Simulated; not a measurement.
Task: InSb (zinc blende, F-43m) is relaxed with LDA in a plane-wave PAW code. What lattice parameters of the conventional cell result?

Result: a = 6.450 Å.

Task: Is it a metal or does it have a gap at this level?

Result: No gap at this level.

Measured, for comparison: gap (eV) 0.26 [E0, Γ; static lattice; as given in arXiv:2302.06325] against 0.00 (no spin–orbit coupling); a (Å) 6.468 [static lattice; 0 K; as given in Daniel Mejia-Rodriguez, S. B. Trickey, Physical review. B. (2018), arXiv:1807.09216] against 6.450. The calculation is for a static lattice.

The cell was relaxed with LDA under the symmetry of its start; of distortions, only those at the zone centre were tested. Spin–orbit coupling is left out wherever it is not named.

Potentials: the earlier of the program's two PAW sets. The files were generated under PBE; for other functionals the program regenerates the frozen cores, and for LDA and PBEsol the local potential too.
